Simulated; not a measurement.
# AlH3F (doublet): PBE, r2SCAN, PBE0 over a scan of the distance Al1–H4 along a hydrogen transfer, cc-pVDZ, part 2 of 3

Gaussian basis; cc-pVDZ, all electrons in the functionals. The steps go on from the part before.

**15. r2SCAN, 1.892 Å**

Input file in.yaml:

```yaml
crystal:
  periodic: [false, false, false]
  atoms:
    - {symbol: Al, position_ang: [-1.246914, 0.000000, 0.000000]}
    - {symbol: H, position_ang: [-2.039838, 1.373384, 0.000000]}
    - {symbol: H, position_ang: [-2.039838, -1.373384, 0.000000]}
    - {symbol: H, position_ang: [0.645086, 0.000000, 0.000000]}
    - {symbol: F, position_ang: [1.953086, 0.000000, 0.000000]}
basis:
  gaussian: {orbitals: cc-pVDZ}
magnetization: {spin_polarized: true, initial_magnetization: 1}
hamiltonian: {xc: {name: r2SCAN}}
```

Launch:

```sh
dft run in.yaml --threads 1 --pin off --events-out ev --progress --plain --max-ram 2393MiB
```

The log of the run, shortened:

```text
Functional definition: r2SCAN
  name "r2SCAN"
  cite "Furness, Kaplan, Ning, Perdew & Sun, J. Phys. Chem. Lett. 11, 8208 (2020) doi:10.1021/acs.jpclett.0c02405"
  cite "Furness, Kaplan, Ning, Perdew & Sun, J. Phys. Chem. Lett. 11, 9248 (2020) doi:10.1021/acs.jpclett.0c03077"
  parent r2scan
[...]
563 factors; their error is unknown
[...]
mean field -9357.62996239 eV, -343.8865582883 hartree, gradient 5.5e-5 eV, S^2 0.756380; 0 other end points of the search recorded, 0 dependent functions left out
reference -9357.62997716 eV, -343.8865588312 hartree; 13, 12 occupied and 34, 35 virtual orbitals, 563 factors
Total energy: -9357.62997716 eV, -343.8865588312 hartree
```

Wall time 2.4 s (1 thread of Arm Neoverse V1, shared host).

From the report: ⟨S²⟩ of the determinant 0.756 (pure doublet: 0.75).

From 1.586 Å: -49.1 kJ/mol.

**16. r2SCAN, 1.994 Å**

Input file in.yaml:

```yaml
crystal:
  periodic: [false, false, false]
  atoms:
    - {symbol: Al, position_ang: [-1.249012, 0.000000, 0.000000]}
    - {symbol: H, position_ang: [-2.041936, 1.373384, 0.000000]}
    - {symbol: H, position_ang: [-2.041936, -1.373384, 0.000000]}
    - {symbol: H, position_ang: [0.744988, 0.000000, 0.000000]}
    - {symbol: F, position_ang: [1.950988, 0.000000, 0.000000]}
basis:
  gaussian: {orbitals: cc-pVDZ}
magnetization: {spin_polarized: true, initial_magnetization: 1}
hamiltonian: {xc: {name: r2SCAN}}
```

Same command.

The log of the run, shortened:

```text
Functional definition: r2SCAN
  name "r2SCAN"
  cite "Furness, Kaplan, Ning, Perdew & Sun, J. Phys. Chem. Lett. 11, 8208 (2020) doi:10.1021/acs.jpclett.0c02405"
  cite "Furness, Kaplan, Ning, Perdew & Sun, J. Phys. Chem. Lett. 11, 9248 (2020) doi:10.1021/acs.jpclett.0c03077"
  parent r2scan
[...]
563 factors; their error is unknown
[...]
mean field -9357.91747465 eV, -343.8971241689 hartree, gradient 3.2e-5 eV, S^2 0.754753; 0 other end points of the search recorded, 0 dependent functions left out
reference -9357.91748954 eV, -343.8971247163 hartree; 13, 12 occupied and 34, 35 virtual orbitals, 563 factors
Total energy: -9357.91748954 eV, -343.8971247163 hartree
```

Wall time 2.6 s (1 thread of Arm Neoverse V1, shared host).

From the report: ⟨S²⟩ of the determinant 0.755 (pure doublet: 0.75).

From 1.586 Å: -76.8 kJ/mol.

**17. r2SCAN, 2.096 Å**

Input file in.yaml:

```yaml
crystal:
  periodic: [false, false, false]
  atoms:
    - {symbol: Al, position_ang: [-1.251110, 0.000000, 0.000000]}
    - {symbol: H, position_ang: [-2.044034, 1.373384, 0.000000]}
    - {symbol: H, position_ang: [-2.044034, -1.373384, 0.000000]}
    - {symbol: H, position_ang: [0.844890, 0.000000, 0.000000]}
    - {symbol: F, position_ang: [1.948890, 0.000000, 0.000000]}
basis:
  gaussian: {orbitals: cc-pVDZ}
magnetization: {spin_polarized: true, initial_magnetization: 1}
hamiltonian: {xc: {name: r2SCAN}}
output: {forces: true}
```

Same command.

The log of the run:

```text
Functional definition: r2SCAN
  name "r2SCAN"
  cite "Furness, Kaplan, Ning, Perdew & Sun, J. Phys. Chem. Lett. 11, 8208 (2020) doi:10.1021/acs.jpclett.0c02405"
  cite "Furness, Kaplan, Ning, Perdew & Sun, J. Phys. Chem. Lett. 11, 9248 (2020) doi:10.1021/acs.jpclett.0c03077"
  parent r2scan
  parameter k0 = 0.174
  parameter k1 = 0.065
  parameter a1 = 4.9479
  exchange = r2scan_x(k0 = k0, k1 = k1, a1 = a1)
  correlation = r2scan_c
563 factors; their error is unknown
mean field evaluation 1: about -9356.2690 eV, gradient 2.3e1 eV
mean field evaluation 2: about -9336.1863 eV, gradient 7.5e1 eV
mean field evaluation 4: about -9358.2543 eV, gradient 2.0e0 eV
mean field evaluation 8: about -9358.2560 eV, gradient 2.2e-2 eV
mean field -9358.25605122 eV, -343.9095666285 hartree, gradient 4.9e-5 eV, S^2 0.753481; 0 other end points of the search recorded, 0 dependent functions left out
the calculation of the forces begins
reference -9358.25606625 eV, -343.9095671808 hartree; 13, 12 occupied and 34, 35 virtual orbitals, 563 factors
Total energy: -9358.25606625 eV, -343.9095671808 hartree
Atom 0 at    -1.251110     0.000000     0.000000 Å, force    -0.002838     0.000000    -0.000000 eV/Å
Atom 1 at    -2.044034     1.373384     0.000000 Å, force     0.023084     0.193883     0.000000 eV/Å
Atom 2 at    -2.044034    -1.373384     0.000000 Å, force     0.023084    -0.193883     0.000000 eV/Å
Atom 3 at     0.844890     0.000000     0.000000 Å, force     3.274257     0.000000     0.000000 eV/Å
Atom 4 at     1.948890     0.000000     0.000000 Å, force    -3.317586     0.000000    -0.000000 eV/Å
Dipole moment:    -0.570978     0.000000    -0.000000 e Å
```

Wall time 2.9 s (1 thread of Arm Neoverse V1, shared host).

From the report: ⟨S²⟩ of the determinant 0.753 (pure doublet: 0.75).

From 1.586 Å: -109.5 kJ/mol.

**18. r2SCAN, 2.198 Å**

Input file in.yaml:

```yaml
crystal:
  periodic: [false, false, false]
  atoms:
    - {symbol: Al, position_ang: [-1.253208, 0.000000, 0.000000]}
    - {symbol: H, position_ang: [-2.046132, 1.373384, 0.000000]}
    - {symbol: H, position_ang: [-2.046132, -1.373384, 0.000000]}
    - {symbol: H, position_ang: [0.944792, 0.000000, 0.000000]}
    - {symbol: F, position_ang: [1.946792, 0.000000, 0.000000]}
basis:
  gaussian: {orbitals: cc-pVDZ}
magnetization: {spin_polarized: true, initial_magnetization: 1}
hamiltonian: {xc: {name: r2SCAN}}
```

Launched as before.

The log of the run, shortened:

```text
Functional definition: r2SCAN
  name "r2SCAN"
  cite "Furness, Kaplan, Ning, Perdew & Sun, J. Phys. Chem. Lett. 11, 8208 (2020) doi:10.1021/acs.jpclett.0c02405"
  cite "Furness, Kaplan, Ning, Perdew & Sun, J. Phys. Chem. Lett. 11, 9248 (2020) doi:10.1021/acs.jpclett.0c03077"
  parent r2scan
[...]
563 factors; their error is unknown
[...]
mean field -9358.53472117 eV, -343.9198075604 hartree, gradient 2.4e-5 eV, S^2 0.752890; 0 other end points of the search recorded, 0 dependent functions left out
reference -9358.53473632 eV, -343.9198081171 hartree; 13, 12 occupied and 34, 35 virtual orbitals, 563 factors
Total energy: -9358.53473632 eV, -343.9198081171 hartree
```

Run time: 2.6 s. Hardware: 1 thread of Arm Neoverse V1, shared host.

From the report: ⟨S²⟩ of the determinant 0.753 (pure doublet: 0.75).

From 1.586 Å: -136.4 kJ/mol.

**19. r2SCAN, 2.300 Å**

Input file in.yaml:

```yaml
crystal:
  periodic: [false, false, false]
  atoms:
    - {symbol: Al, position_ang: [-1.255306, 0.000000, 0.000000]}
    - {symbol: H, position_ang: [-2.048230, 1.373384, 0.000000]}
    - {symbol: H, position_ang: [-2.048230, -1.373384, 0.000000]}
    - {symbol: H, position_ang: [1.044694, 0.000000, 0.000000]}
    - {symbol: F, position_ang: [1.944694, 0.000000, 0.000000]}
basis:
  gaussian: {orbitals: cc-pVDZ}
magnetization: {spin_polarized: true, initial_magnetization: 1}
hamiltonian: {xc: {name: r2SCAN}}
output: {forces: true}
```

The command is unchanged.

The log of the run:

```text
Functional definition: r2SCAN
  name "r2SCAN"
  cite "Furness, Kaplan, Ning, Perdew & Sun, J. Phys. Chem. Lett. 11, 8208 (2020) doi:10.1021/acs.jpclett.0c02405"
  cite "Furness, Kaplan, Ning, Perdew & Sun, J. Phys. Chem. Lett. 11, 9248 (2020) doi:10.1021/acs.jpclett.0c03077"
  parent r2scan
  parameter k0 = 0.174
  parameter k1 = 0.065
  parameter a1 = 4.9479
  exchange = r2scan_x(k0 = k0, k1 = k1, a1 = a1)
  correlation = r2scan_c
563 factors; their error is unknown
mean field evaluation 1: about -9356.6834 eV, gradient 2.3e1 eV
mean field evaluation 2: about -9354.8533 eV, gradient 3.4e1 eV
mean field evaluation 4: about -9358.5650 eV, gradient 5.2e-1 eV
mean field evaluation 8: about -9358.5378 eV, gradient 4.2e-2 eV
mean field evaluation 16: about -9358.5379 eV, gradient 1.7e-5 eV
mean field -9358.53785079 eV, -343.9199225716 hartree, gradient 1.7e-5 eV, S^2 0.752659; 0 other end points of the search recorded, 0 dependent functions left out
the calculation of the forces begins
reference -9358.53786602 eV, -343.9199231315 hartree; 13, 12 occupied and 34, 35 virtual orbitals, 563 factors
Total energy: -9358.53786602 eV, -343.9199231315 hartree
Atom 0 at    -1.255306     0.000000     0.000000 Å, force    -0.132541     0.000000     0.000000 eV/Å
Atom 1 at    -2.048230     1.373384     0.000000 Å, force    -0.066425     0.218119    -0.000000 eV/Å
Atom 2 at    -2.048230    -1.373384     0.000000 Å, force    -0.066425    -0.218119    -0.000000 eV/Å
Atom 3 at     1.044694     0.000000     0.000000 Å, force    -2.442217    -0.000000     0.000000 eV/Å
Atom 4 at     1.944694     0.000000     0.000000 Å, force     2.707607     0.000000    -0.000000 eV/Å
Dipole moment:    -0.390781     0.000000    -0.000000 e Å
```

Wall time 2.9 s (1 thread of Arm Neoverse V1, shared host).

From the report: ⟨S²⟩ of the determinant 0.753 (pure doublet: 0.75).

From 1.586 Å: -136.7 kJ/mol.

**20. PBE0, 1.475 Å**

Input file in.yaml:

```yaml
crystal:
  periodic: [false, false, false]
  atoms:
    - {symbol: Al, position_ang: [-1.238337, 0.000000, 0.000000]}
    - {symbol: H, position_ang: [-2.031261, 1.373384, 0.000000]}
    - {symbol: H, position_ang: [-2.031260, -1.373384, 0.000000]}
    - {symbol: H, position_ang: [0.236663, 0.000000, 0.000000]}
    - {symbol: F, position_ang: [1.961663, 0.000000, 0.000000]}
basis:
  gaussian: {orbitals: cc-pVDZ}
magnetization: {spin_polarized: true, initial_magnetization: 1}
hamiltonian: {xc: {name: PBE0}}
output: {forces: true, orbitals: {seedname: orbitals}}
```

Same command.

The log of the run:

```text
Functional definition: PBE0
  name "PBE0"
  cite "Adamo & Barone, J. Chem. Phys. 110, 6158 (1999) doi:10.1063/1.478522"
  cite "Perdew, Burke & Ernzerhof, Phys. Rev. Lett. 77, 3865 (1996) doi:10.1103/PhysRevLett.77.3865"
  parent pbe
  parameter a = 0.25
  parameter kappa = 0.804
  parameter beta = 0.06672455060314922
  exchange = (1 - a)*pbe_x(kappa = kappa, mu = beta*pi^2/3) + a*exact_x
  correlation = pbe_c(beta = beta)
437 factors; integrals over basis functions are off by at most 1.2e-3 eV
mean field evaluation 1: about -9349.8147 eV, gradient 2.4e1 eV
mean field evaluation 2: about -9275.0352 eV, gradient 1.0e2 eV
mean field evaluation 4: about -9352.8235 eV, gradient 4.8e0 eV
mean field evaluation 8: about -9352.9608 eV, gradient 5.9e-1 eV
mean field evaluation 16: about -9352.9629 eV, gradient 5.7e-5 eV
mean field -9352.96290805 eV, -343.7150472049 hartree, gradient 1.6e-5 eV, S^2 0.753964; 2 other end points of the search recorded, 0 dependent functions left out
the calculation of the forces begins
reference -9352.96293649 eV, -343.7150482501 hartree; 13, 12 occupied and 34, 35 virtual orbitals, 437 factors
Total energy: -9352.96293649 eV, -343.7150482501 hartree
Atom 0 at    -1.238337     0.000000     0.000000 Å, force    -2.365467    -0.000000     0.000000 eV/Å
Atom 1 at    -2.031261     1.373384     0.000000 Å, force     0.039584     0.139296    -0.000000 eV/Å
Atom 2 at    -2.031260    -1.373384     0.000000 Å, force     0.039584    -0.139296     0.000000 eV/Å
Atom 3 at     0.236663     0.000000     0.000000 Å, force     3.042869     0.000000    -0.000000 eV/Å
Atom 4 at     1.961663     0.000000     0.000000 Å, force    -0.756570    -0.000000     0.000000 eV/Å
Dipole moment:    -0.399325    -0.000000    -0.000000 e Å
```

It took 2.4 s on 1 thread of Arm Neoverse V1, shared host.

From the report: ⟨S²⟩ of the determinant 0.754 (pure doublet: 0.75).

The fields below are evaluated on a grid from the run's orbitals.

Frontier orbitals at PBE0/cc-pVDZ (alpha spin), with the share of their density that lies nearest to each atom:

| orbital | energy (eV) | lies on |
| --- | --- | --- |
| HOMO-1 | -9.05 | H2, H3 about 44 % each; Al1 10 % |
| HOMO | -8.99 | H4 45 %; H2, H3 about 16 % each; F5 12 % |
| LUMO | -2.17 | Al1 51 %; H2, H3, H4 about 16 % each |

ELF in a plane through or near 5 of the atoms.

Ten even steps from '0' (0.00) to '9' (1.00):
```
0000000000000000000000000000
0000000000000000000000000000
0000000000000000233100000000
0000000000000026999830000000
0000000000000059999973000000
0000000000000179999997000000
0000001100011169999998100000
0000135630176436999996000000
0000258861399613268852000000
0000256462599667713200000000
0000255462599666713200000000
0000258861399602169842000000
0000135630186447999997000000
0000001100011169999998100000
0000000000000179999997000000
0000000000000059999973000000
0000000000000026999830000000
0000000000000000233100000000
0000000000000000000000000000
0000000000000000000000000000
```
The map spans 10.4 Å across and 7.9 Å up, centred on the molecule. Atoms in the plane (x, y in Å): Al1 (0.6, 0.0), H2 (1.4, -1.4), H3 (1.4, 1.4), H4 (-0.9, 0.0), F5 (-2.6, 0.0).

On the surface of density 0.002 e/bohr³ the electrostatic potential runs from -1.17 V near F5 to 4.20 V near Al1.

The spin density lies nearest to F5 73 %; H4 16 %.

**21. PBE0, 1.586 Å**

Input file in.yaml:

```yaml
crystal:
  periodic: [false, false, false]
  atoms:
    - {symbol: Al, position_ang: [-1.240617, 0.000000, 0.000000]}
    - {symbol: H, position_ang: [-2.033540, 1.373384, 0.000000]}
    - {symbol: H, position_ang: [-2.033540, -1.373384, 0.000000]}
    - {symbol: H, position_ang: [0.345231, 0.000000, 0.000000]}
    - {symbol: F, position_ang: [1.959383, 0.000000, 0.000000]}
basis:
  gaussian: {orbitals: cc-pVDZ}
magnetization: {spin_polarized: true, initial_magnetization: 1}
hamiltonian: {xc: {name: PBE0}}
output: {orbitals: {seedname: orbitals}}
```

The command is unchanged.

The log of the run, shortened:

```text
Functional definition: PBE0
  name "PBE0"
  cite "Adamo & Barone, J. Chem. Phys. 110, 6158 (1999) doi:10.1063/1.478522"
  cite "Perdew, Burke & Ernzerhof, Phys. Rev. Lett. 77, 3865 (1996) doi:10.1103/PhysRevLett.77.3865"
  parent pbe
[...]
437 factors; integrals over basis functions are off by at most 1.2e-3 eV
[...]
mean field -9353.21634140 eV, -343.7243607086 hartree, gradient 1.7e-5 eV, S^2 0.755543; 1 other end points of the search recorded, 0 dependent functions left out
reference -9353.21636992 eV, -343.7243617570 hartree; 13, 12 occupied and 34, 35 virtual orbitals, 437 factors
Total energy: -9353.21636992 eV, -343.7243617570 hartree
```

It took 1.7 s on 1 thread of Arm Neoverse V1, shared host.

From the report: ⟨S²⟩ of the determinant 0.756 (pure doublet: 0.75).

**22. PBE0, 1.688 Å**

Input file in.yaml:

```yaml
crystal:
  periodic: [false, false, false]
  atoms:
    - {symbol: Al, position_ang: [-1.242718, 0.000000, 0.000000]}
    - {symbol: H, position_ang: [-2.035642, 1.373384, 0.000000]}
    - {symbol: H, position_ang: [-2.035642, -1.373384, 0.000000]}
    - {symbol: H, position_ang: [0.445282, 0.000000, 0.000000]}
    - {symbol: F, position_ang: [1.957282, 0.000000, 0.000000]}
basis:
  gaussian: {orbitals: cc-pVDZ}
magnetization: {spin_polarized: true, initial_magnetization: 1}
hamiltonian: {xc: {name: PBE0}}
output: {forces: true, orbitals: {seedname: orbitals}}
```

Launched as before.

The log of the run:

```text
Functional definition: PBE0
  name "PBE0"
  cite "Adamo & Barone, J. Chem. Phys. 110, 6158 (1999) doi:10.1063/1.478522"
  cite "Perdew, Burke & Ernzerhof, Phys. Rev. Lett. 77, 3865 (1996) doi:10.1103/PhysRevLett.77.3865"
  parent pbe
  parameter a = 0.25
  parameter kappa = 0.804
  parameter beta = 0.06672455060314922
  exchange = (1 - a)*pbe_x(kappa = kappa, mu = beta*pi^2/3) + a*exact_x
  correlation = pbe_c(beta = beta)
437 factors; integrals over basis functions are off by at most 1.3e-3 eV
mean field evaluation 1: about -9350.5283 eV, gradient 2.4e1 eV
mean field evaluation 2: about -9276.4048 eV, gradient 1.1e2 eV
mean field evaluation 4: about -9353.2523 eV, gradient 3.5e0 eV
mean field evaluation 8: about -9353.3593 eV, gradient 6.7e-1 eV
mean field evaluation 16: about -9353.3616 eV, gradient 6.5e-5 eV
mean field -9353.36159081 eV, -343.7296985260 hartree, gradient 6.5e-5 eV, S^2 0.757478; 1 other end points of the search recorded, 0 dependent functions left out
the calculation of the forces begins
reference -9353.36161936 eV, -343.7296995754 hartree; 13, 12 occupied and 34, 35 virtual orbitals, 437 factors
Total energy: -9353.36161936 eV, -343.7296995754 hartree
Atom 0 at    -1.242718     0.000000     0.000000 Å, force    -0.036215     0.000000     0.000000 eV/Å
Atom 1 at    -2.035642     1.373384     0.000000 Å, force     0.110711     0.148540    -0.000000 eV/Å
Atom 2 at    -2.035642    -1.373384     0.000000 Å, force     0.110711    -0.148540     0.000000 eV/Å
Atom 3 at     0.445282     0.000000     0.000000 Å, force     1.276624     0.000000    -0.000000 eV/Å
Atom 4 at     1.957282     0.000000     0.000000 Å, force    -1.461831    -0.000000     0.000000 eV/Å
Dipole moment:    -0.603837    -0.000000    -0.000000 e Å
```

It took 1.8 s on 1 thread of Arm Neoverse V1, shared host.

From the report: ⟨S²⟩ of the determinant 0.757 (pure doublet: 0.75).

From 1.586 Å: -14.0 kJ/mol.

**23. PBE0, 1.790 Å**

Input file in.yaml:

```yaml
crystal:
  periodic: [false, false, false]
  atoms:
    - {symbol: Al, position_ang: [-1.244816, 0.000000, 0.000000]}
    - {symbol: H, position_ang: [-2.037740, 1.373384, 0.000000]}
    - {symbol: H, position_ang: [-2.037740, -1.373384, 0.000000]}
    - {symbol: H, position_ang: [0.545184, 0.000000, 0.000000]}
    - {symbol: F, position_ang: [1.955184, 0.000000, 0.000000]}
basis:
  gaussian: {orbitals: cc-pVDZ}
magnetization: {spin_polarized: true, initial_magnetization: 1}
hamiltonian: {xc: {name: PBE0}}
output: {forces: true, orbitals: {seedname: orbitals}}
```

Same command.

The log of the run:

```text
Functional definition: PBE0
  name "PBE0"
  cite "Adamo & Barone, J. Chem. Phys. 110, 6158 (1999) doi:10.1063/1.478522"
  cite "Perdew, Burke & Ernzerhof, Phys. Rev. Lett. 77, 3865 (1996) doi:10.1103/PhysRevLett.77.3865"
  parent pbe
  parameter a = 0.25
  parameter kappa = 0.804
  parameter beta = 0.06672455060314922
  exchange = (1 - a)*pbe_x(kappa = kappa, mu = beta*pi^2/3) + a*exact_x
  correlation = pbe_c(beta = beta)
436 factors; integrals over basis functions are off by at most 1.3e-3 eV
mean field evaluation 1: about -9350.9020 eV, gradient 2.4e1 eV
mean field evaluation 2: about -9288.4714 eV, gradient 1.1e2 eV
mean field evaluation 4: about -9353.4114 eV, gradient 3.0e0 eV
mean field evaluation 8: about -9353.5008 eV, gradient 3.7e-1 eV
mean field evaluation 16: about -9353.5020 eV, gradient 4.5e-5 eV
mean field -9353.50197567 eV, -343.7348575747 hartree, gradient 4.6e-5 eV, S^2 0.758905; 0 other end points of the search recorded, 0 dependent functions left out
the calculation of the forces begins
reference -9353.50200426 eV, -343.7348586252 hartree; 13, 12 occupied and 34, 35 virtual orbitals, 436 factors
Total energy: -9353.50200426 eV, -343.7348586252 hartree
Atom 0 at    -1.244816     0.000000     0.000000 Å, force     0.293960    -0.000000    -0.000000 eV/Å
Atom 1 at    -2.037740     1.373384     0.000000 Å, force     0.120942     0.163043    -0.000000 eV/Å
Atom 2 at    -2.037740    -1.373384     0.000000 Å, force     0.120942    -0.163043    -0.000000 eV/Å
Atom 3 at     0.545184     0.000000     0.000000 Å, force     1.591009     0.000000     0.000000 eV/Å
Atom 4 at     1.955184     0.000000     0.000000 Å, force    -2.126853     0.000000    -0.000000 eV/Å
Dipole moment:    -0.673975     0.000000    -0.000000 e Å
```

Wall time 1.7 s (1 thread of Arm Neoverse V1, shared host).

From the report: ⟨S²⟩ of the determinant 0.759 (pure doublet: 0.75).

From 1.586 Å: -27.6 kJ/mol.

**24. PBE0, 1.892 Å**

Input file in.yaml:

```yaml
crystal:
  periodic: [false, false, false]
  atoms:
    - {symbol: Al, position_ang: [-1.246914, 0.000000, 0.000000]}
    - {symbol: H, position_ang: [-2.039838, 1.373384, 0.000000]}
    - {symbol: H, position_ang: [-2.039838, -1.373384, 0.000000]}
    - {symbol: H, position_ang: [0.645086, 0.000000, 0.000000]}
    - {symbol: F, position_ang: [1.953086, 0.000000, 0.000000]}
basis:
  gaussian: {orbitals: cc-pVDZ}
magnetization: {spin_polarized: true, initial_magnetization: 1}
hamiltonian: {xc: {name: PBE0}}
output: {orbitals: {seedname: orbitals}}
```

Same command.

The log of the run, shortened:

```text
Functional definition: PBE0
  name "PBE0"
  cite "Adamo & Barone, J. Chem. Phys. 110, 6158 (1999) doi:10.1063/1.478522"
  cite "Perdew, Burke & Ernzerhof, Phys. Rev. Lett. 77, 3865 (1996) doi:10.1103/PhysRevLett.77.3865"
  parent pbe
[...]
436 factors; integrals over basis functions are off by at most 1.3e-3 eV
[...]
mean field -9353.70549930 eV, -343.7423369300 hartree, gradient 6.5e-5 eV, S^2 0.758065; 0 other end points of the search recorded, 0 dependent functions left out
reference -9353.70552800 eV, -343.7423379847 hartree; 13, 12 occupied and 34, 35 virtual orbitals, 436 factors
Total energy: -9353.70552800 eV, -343.7423379847 hartree
```

It took 1.4 s on 1 thread of Arm Neoverse V1, shared host.

From the report: ⟨S²⟩ of the determinant 0.758 (pure doublet: 0.75).

From 1.586 Å: -47.2 kJ/mol.

The fields below are evaluated on a grid from the run's orbitals.

Frontier orbitals at PBE0/cc-pVDZ (alpha spin), with the share of their density that lies nearest to each atom:

| orbital | energy (eV) | lies on |
| --- | --- | --- |
| HOMO-1 | -9.37 | F5 71 %; H2, H3 about 12 % each |
| HOMO | -7.39 | H4 32 %; F5 25 %; Al1 23 % |
| LUMO | -2.59 | Al1 58 %; H2, H3 about 15 % each; H4 11 % |

ELF in a plane through or near 5 of the atoms.

Ten even steps from '0' (0.00) to '9' (1.00):
```
0000000000000000000000000000
0000000000000000000000000000
0000000012210000000000000000
0000001589974000000000000000
0000005899998200000000000000
0000028999999410000000000000
0000039999999421100011000000
0000028999997445411355300000
0000003699322158864688510000
0000000133176229996745620000
0000000132177229996746620000
0000003688423158864688510000
0000028999986445411355300000
0000039999999421100011000000
0000028999999410000000000000
0000005899998200000000000000
0000001589984000000000000000
0000000012310000000000000000
0000000000000000000000000000
0000000000000000000000000000
```
The map spans 10.2 Å across and 7.9 Å up, centred on the molecule. Atoms in the plane (x, y in Å): Al1 (-0.7, 0.0), H2 (-1.5, 1.4), H3 (-1.5, -1.4), H4 (1.2, 0.0), F5 (2.5, 0.0).

On the surface of density 0.002 e/bohr³ the electrostatic potential runs from -1.72 V near F5 to 4.18 V near Al1.

The spin density lies nearest to F5 37 %; H4 26 %; Al1 23 %; H2, H3 about 7 % each.

[end of part 2 of 3]
